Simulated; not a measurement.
# NaPt2: computed properties

Level of theory: DFT r2SCAN, scalar-relativistic, plane waves, PAW.

Cutoff 500 eV; k points 8×8×8 on the computed 6-atom cell (Γ-centred); Gaussian smearing, width 0.10 eV; no spin polarisation.

The structure is relaxed at this level of theory with its symmetry kept. Whether it is the stable form of this composition wasn't checked.

Space group Fd-3m:1 (No. 227). a = 7.507 Å, b = 7.507 Å, c = 7.507 Å, α = 90.00°, β = 90.00°, γ = 90.00°
```json
{"atom": "Na", "site": "8a", "symmetry": "-43m", "x": "0.2500", "y": "0.2500", "z": "0.2500"}
{"atom": "Pt", "site": "16d", "symmetry": ".-3m", "x": "0.1250", "y": "0.6250", "z": "0.1250"}
```

- Space group: Fd-3m (No. 227)
- Volume per atom: 17.63 Å³
- Formation energy from the elements' standard states (uncorrected): -0.430 eV/atom
- Generalised Kohn–Sham band gap: none (metal)
- Density of states at the Fermi level: 2.15 states/eV per cell
- Löwdin character within 0.5 eV of the Fermi level: Pt 5d 84 %, Pt 6s 9 %, unprojected 6 %
- Bulk modulus: 139 GPa
- Its pressure derivative: 5.2
- Bader charges (e): Na (2 in the cell) 0.83, Pt (4 in the cell) -0.42

Spin-orbit coupling is left out, which matters for the bands of heavy elements.

Time and hardware: 11 of the runs behind this took 5.4 to 97 s of wall time each (median 18 s), on one thread of Arm Neoverse V2 (where recorded). For example: r2SCAN single point (8 runs), 16 to 97 s each; r2SCAN cell relaxation, 72 s. Each time covers all that its run computed. Some hosts were shared with other jobs. The program was a development build.
